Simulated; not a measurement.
# AlNH (quartet): PBE-QIDH, RPA-PBE over a scan of the scale of all distances, 6-31G, part 2 of 2

Gaussian basis; 6-31G, all electrons in the functionals, frozen cores in the correlation of double hybrids and RPA. Earlier steps stand in the parts before.

### 10 RPA-PBE, 0.870

in.yaml reads:

```yaml
crystal:
  periodic: [false, false, false]
  atoms:
    - {symbol: Al, position_ang: [0.000000, -0.027742, 0.600254]}
    - {symbol: N, position_ang: [0.000000, 0.105160, -1.055225]}
    - {symbol: H, position_ang: [0.000000, -0.718728, -1.404414]}
basis:
  gaussian: {orbitals: 6-31G}
magnetization: {spin_polarized: true, initial_magnetization: 3}
hamiltonian: {xc: {name: PBE}}
correlation: {method: rpa, electrons: outside_noble_gas}
```

Run with:

```bash
> dft run in.yaml --threads 1 --pin off --events-out ev --progress --plain --max-ram 2393MiB
```

Output, shortened:

```text
Functional definition: PBE
  name "PBE"
  cite "Perdew, Burke & Ernzerhof, Phys. Rev. Lett. 77, 3865 (1996) doi:10.1103/PhysRevLett.77.3865"
  parent pbe
[...]
303 factors; integrals over basis functions are off by at most 3.0e-4 eV
[...]
mean field -8090.10958207 eV, -297.3060434679 hartree, gradient 3.5e-7 eV, S^2 3.751525; 15 other end points of the search recorded, 0 dependent functions left out
6 core orbitals not correlated: weight in the atoms' cores, before any rotation towards them, 1.000 or more for the frozen orbitals, at most 0.000 for the correlated occupied ones
reference -8073.97268153 eV, -296.7130233110 hartree; 6, 3 occupied and 12, 15 virtual orbitals, 303 factors
Total energy: -8079.02603880 eV, -296.8987307652 hartree
```

It took 4.8 s on 1 thread of Arm Neoverse V2, shared host.

From the report: ⟨S²⟩ of the determinant 3.752 (pure quartet: 3.75).

### 11 RPA-PBE, 1.000

in.yaml reads:

```yaml
crystal:
  periodic: [false, false, false]
  atoms:
    - {symbol: Al, position_ang: [0.000000, -0.031887, 0.689947]}
    - {symbol: N, position_ang: [0.000000, 0.120874, -1.212902]}
    - {symbol: H, position_ang: [0.000000, -0.826124, -1.614269]}
basis:
  gaussian: {orbitals: 6-31G}
magnetization: {spin_polarized: true, initial_magnetization: 3}
hamiltonian: {xc: {name: PBE}}
correlation: {method: rpa, electrons: outside_noble_gas}
```

Launched as before.

Output, shortened:

```text
Functional definition: PBE
  name "PBE"
  cite "Perdew, Burke & Ernzerhof, Phys. Rev. Lett. 77, 3865 (1996) doi:10.1103/PhysRevLett.77.3865"
  parent pbe
[...]
302 factors; integrals over basis functions are off by at most 2.8e-4 eV
[...]
mean field -8091.81193841 eV, -297.3686039093 hartree, gradient 3.3e-6 eV, S^2 3.753141; 12 other end points of the search recorded, 0 dependent functions left out
6 core orbitals not correlated: weight in the atoms' cores, before any rotation towards them, 1.000 or more for the frozen orbitals, at most 0.000 for the correlated occupied ones
reference -8075.37263884 eV, -296.7644707933 hartree; 6, 3 occupied and 12, 15 virtual orbitals, 302 factors
Total energy: -8080.84793273 eV, -296.9656841322 hartree
```

It took 3.3 s on 1 thread of Arm Neoverse V2, shared host.

From the report: ⟨S²⟩ of the determinant 3.753 (pure quartet: 3.75).

### 12 RPA-PBE, 1.103

in.yaml reads:

```yaml
crystal:
  periodic: [false, false, false]
  atoms:
    - {symbol: Al, position_ang: [0.000000, -0.035171, 0.761012]}
    - {symbol: N, position_ang: [0.000000, 0.133324, -1.337831]}
    - {symbol: H, position_ang: [0.000000, -0.911215, -1.780538]}
basis:
  gaussian: {orbitals: 6-31G}
magnetization: {spin_polarized: true, initial_magnetization: 3}
hamiltonian: {xc: {name: PBE}}
correlation: {method: rpa, electrons: outside_noble_gas}
```

The command is unchanged.

Output, shortened:

```text
Functional definition: PBE
  name "PBE"
  cite "Perdew, Burke & Ernzerhof, Phys. Rev. Lett. 77, 3865 (1996) doi:10.1103/PhysRevLett.77.3865"
  parent pbe
[...]
302 factors; integrals over basis functions are off by at most 2.6e-4 eV
[...]
mean field -8091.83411456 eV, -297.3694188677 hartree, gradient 7.0e-7 eV, S^2 3.756026; 13 other end points of the search recorded, 0 dependent functions left out
6 core orbitals not correlated: weight in the atoms' cores, before any rotation towards them, 1.000 or more for the frozen orbitals, at most 0.000 for the correlated occupied ones
reference -8075.23563847 eV, -296.7594361224 hartree; 6, 3 occupied and 12, 15 virtual orbitals, 302 factors
Total energy: -8080.96715808 eV, -296.9700655830 hartree
```

Run time: 5.5 s. Hardware: 1 thread of Arm Neoverse V2, shared host.

From the report: ⟨S²⟩ of the determinant 3.756 (pure quartet: 3.75).

From 1.000: -11.5 kJ/mol.

### 13 RPA-PBE, 1.295

in.yaml reads:

```yaml
crystal:
  periodic: [false, false, false]
  atoms:
    - {symbol: Al, position_ang: [0.000000, -0.041294, 0.893482]}
    - {symbol: N, position_ang: [0.000000, 0.156532, -1.570708]}
    - {symbol: H, position_ang: [0.000000, -1.069831, -2.090478]}
basis:
  gaussian: {orbitals: 6-31G}
magnetization: {spin_polarized: true, initial_magnetization: 3}
hamiltonian: {xc: {name: PBE}}
correlation: {method: rpa, electrons: outside_noble_gas}
```

Same command.

Output, shortened:

```text
Functional definition: PBE
  name "PBE"
  cite "Perdew, Burke & Ernzerhof, Phys. Rev. Lett. 77, 3865 (1996) doi:10.1103/PhysRevLett.77.3865"
  parent pbe
[...]
302 factors; integrals over basis functions are off by at most 2.7e-4 eV
[...]
mean field -8090.93419374 eV, -297.3363473877 hartree, gradient 4.2e-6 eV, S^2 3.764709; 10 other end points of the search recorded, 0 dependent functions left out
6 core orbitals not correlated: weight in the atoms' cores, before any rotation towards them, 1.000 or more for the frozen orbitals, at most 0.000 for the correlated occupied ones
reference -8074.39265595 eV, -296.7284570863 hartree; 6, 3 occupied and 12, 15 virtual orbitals, 302 factors
Total energy: -8080.30459468 eV, -296.9457168273 hartree
```

Wall time 5.5 s (1 thread of Arm Neoverse V2, shared host).

From the report: ⟨S²⟩ of the determinant 3.765 (pure quartet: 3.75).

From 1.000: +52.4 kJ/mol.

### 14 RPA-PBE, 1.494

in.yaml reads:

```yaml
crystal:
  periodic: [false, false, false]
  atoms:
    - {symbol: Al, position_ang: [0.000000, -0.047639, 1.030781]}
    - {symbol: N, position_ang: [0.000000, 0.180586, -1.812075]}
    - {symbol: H, position_ang: [0.000000, -1.234229, -2.411718]}
basis:
  gaussian: {orbitals: 6-31G}
magnetization: {spin_polarized: true, initial_magnetization: 3}
hamiltonian: {xc: {name: PBE}}
correlation: {method: rpa, electrons: outside_noble_gas}
```

The command is unchanged.

Output, shortened:

```text
Functional definition: PBE
  name "PBE"
  cite "Perdew, Burke & Ernzerhof, Phys. Rev. Lett. 77, 3865 (1996) doi:10.1103/PhysRevLett.77.3865"
  parent pbe
[...]
302 factors; integrals over basis functions are off by at most 2.6e-4 eV
[...]
mean field -8089.87028432 eV, -297.2972494379 hartree, gradient 4.1e-9 eV, S^2 3.778587; 11 other end points of the search recorded, 0 dependent functions left out
6 core orbitals not correlated: weight in the atoms' cores, before any rotation towards them, 1.000 or more for the frozen orbitals, at most 0.000 for the correlated occupied ones
reference -8073.56733351 eV, -296.6981270462 hartree; 6, 3 occupied and 12, 15 virtual orbitals, 302 factors
Total energy: -8079.54479795 eV, -296.9177948126 hartree
```

It took 8.5 s on 1 thread of Arm Neoverse V2, shared host.

From the report: ⟨S²⟩ of the determinant 3.779 (pure quartet: 3.75).

From 1.000: +125.7 kJ/mol.

### 15 RPA-PBE, 1.730

in.yaml reads:

```yaml
crystal:
  periodic: [false, false, false]
  atoms:
    - {symbol: Al, position_ang: [0.000000, -0.055165, 1.193609]}
    - {symbol: N, position_ang: [0.000000, 0.209112, -2.098320]}
    - {symbol: H, position_ang: [0.000000, -1.429195, -2.792685]}
basis:
  gaussian: {orbitals: 6-31G}
magnetization: {spin_polarized: true, initial_magnetization: 3}
hamiltonian: {xc: {name: PBE}}
correlation: {method: rpa, electrons: outside_noble_gas}
```

Same command.

Output, shortened:

```text
Functional definition: PBE
  name "PBE"
  cite "Perdew, Burke & Ernzerhof, Phys. Rev. Lett. 77, 3865 (1996) doi:10.1103/PhysRevLett.77.3865"
  parent pbe
[...]
302 factors; integrals over basis functions are off by at most 2.5e-4 eV
[...]
mean field -8088.93051479 eV, -297.2627135444 hartree, gradient 6.4e-9 eV, S^2 3.803447; 12 other end points of the search recorded, 0 dependent functions left out
6 core orbitals not correlated: weight in the atoms' cores, before any rotation towards them, 1.000 or more for the frozen orbitals, at most 0.000 for the correlated occupied ones
reference -8072.40783947 eV, -296.6555164261 hartree; 6, 3 occupied and 12, 15 virtual orbitals, 302 factors
Total energy: -8078.94739695 eV, -296.8958407306 hartree
```

It took 12 s on 1 thread of Arm Neoverse V2, shared host.

From the report: ⟨S²⟩ of the determinant 3.803 (pure quartet: 3.75).

From 1.000: +183.4 kJ/mol.

### 16 RPA-PBE, 2.023

in.yaml reads:

```yaml
crystal:
  periodic: [false, false, false]
  atoms:
    - {symbol: Al, position_ang: [0.000000, -0.064508, 1.395763]}
    - {symbol: N, position_ang: [0.000000, 0.244528, -2.453700]}
    - {symbol: H, position_ang: [0.000000, -1.671249, -3.265666]}
basis:
  gaussian: {orbitals: 6-31G}
magnetization: {spin_polarized: true, initial_magnetization: 3}
hamiltonian: {xc: {name: PBE}}
correlation: {method: rpa, electrons: outside_noble_gas}
```

The command is unchanged.

Output, shortened:

```text
Functional definition: PBE
  name "PBE"
  cite "Perdew, Burke & Ernzerhof, Phys. Rev. Lett. 77, 3865 (1996) doi:10.1103/PhysRevLett.77.3865"
  parent pbe
[...]
302 factors; integrals over basis functions are off by at most 2.2e-4 eV
[...]
mean field -8088.17280499 eV, -297.2348682228 hartree, gradient 1.5e-6 eV, S^2 4.180181; 15 other end points of the search recorded, 0 dependent functions left out
6 core orbitals not correlated: weight in the atoms' cores, before any rotation towards them, 1.000 or more for the frozen orbitals, at most 0.000 for the correlated occupied ones
reference -8073.02033429 eV, -296.6780251956 hartree; 6, 3 occupied and 12, 15 virtual orbitals, 302 factors
Total energy: -8078.47841769 eV, -296.8786060609 hartree
```

Run time: 17 s. Hardware: 1 thread of Arm Neoverse V2, shared host.

From the report: ⟨S²⟩ of the determinant 4.180 (pure quartet: 3.75).

From 1.000: +228.6 kJ/mol.

### 17 RPA-PBE, 2.397

in.yaml reads:

```yaml
crystal:
  periodic: [false, false, false]
  atoms:
    - {symbol: Al, position_ang: [0.000000, -0.076433, 1.653803]}
    - {symbol: N, position_ang: [0.000000, 0.289735, -2.907326]}
    - {symbol: H, position_ang: [0.000000, -1.980219, -3.869402]}
basis:
  gaussian: {orbitals: 6-31G}
magnetization: {spin_polarized: true, initial_magnetization: 3}
hamiltonian: {xc: {name: PBE}}
correlation: {method: rpa, electrons: outside_noble_gas}
```

Same command.

Output, shortened:

```text
Functional definition: PBE
  name "PBE"
  cite "Perdew, Burke & Ernzerhof, Phys. Rev. Lett. 77, 3865 (1996) doi:10.1103/PhysRevLett.77.3865"
  parent pbe
[...]
304 factors; integrals over basis functions are off by at most 3.1e-4 eV
[...]
mean field -8087.79338690 eV, -297.2209248654 hartree, gradient 2.3e-10 eV, S^2 4.619999; 12 other end points of the search recorded, 0 dependent functions left out
6 core orbitals not correlated: weight in the atoms' cores, before any rotation towards them, 1.000 or more for the frozen orbitals, at most 0.000 for the correlated occupied ones
reference -8074.26797019 eV, -296.7238749692 hartree; 6, 3 occupied and 12, 15 virtual orbitals, 304 factors
Total energy: -8078.35448864 eV, -296.8740517523 hartree
```

Run time: 12 s. Hardware: 1 thread of Arm Neoverse V2, shared host.

From the report: ⟨S²⟩ of the determinant 4.620 (pure quartet: 3.75). The determinant is far from a pure spin state, so its energy mixes those of several spin states (harmless only where they are near-degenerate, as at dissociation).

From 1.000: +240.6 kJ/mol.

### 18 Against the wave-function levels

The yardstick is full CI for this spin, exact in this basis with these frozen cores. It comes from earlier runs at the same points. Energies in kJ/mol, counted from 1.000; blanks weren't run or aren't comparable.

| level | 0.870 | 1.000 | 1.103 | 1.295 | 1.494 | 1.730 | 2.023 | 2.397 |
| --- | --- | --- | --- | --- | --- | --- | --- | --- |
| FCI | 164.8 | 0.0 | -4.3 | 61.2 | 130.9 | 190.8 | 232.0 | 251.4 |
| PBE-QIDH | 146.2 | 0.0 | 11.4 | 100.2 | 196.2 | 262.4 | 292.6 | 304.8 |
| RPA-PBE | 175.8 | 0.0 | -11.5 | 52.4 | 125.7 | 183.4 | 228.6 | 240.6 |

Largest miss and mean time a point (FCI took 2.7 min a point; shared hosts):

| level | largest miss (kJ/mol) | where | time a point |
| --- | --- | --- | --- |
| PBE-QIDH | +71.6 | 1.730 | 5.5 s |
| RPA-PBE | +11.0 | 0.870 | 8.4 s |

### 19 Results

What follows sums up all 2 parts.

| quantity | value |
| --- | --- |
| span of the FCI curve | 255.7 kJ/mol |
| largest miss, PBE-QIDH | +71.6 kJ/mol (1.730) |
| largest miss, RPA-PBE | +11.0 kJ/mol (0.870) |

In words: Of the functionals, RPA-PBE keep the smallest largest miss at the points compared (at most 11.0 kJ/mol) and PBE-QIDH strays most (71.6 kJ/mol, at 1.730). PBE-QIDH, RPA-PBE clearly break the spin symmetry at some points (⟨S²⟩ up to 0.96 above the pure value), so energy there is bought with a mixed spin. Functionals and the yardstick converge differently with the basis, so part of each miss in 6-31G is the basis.
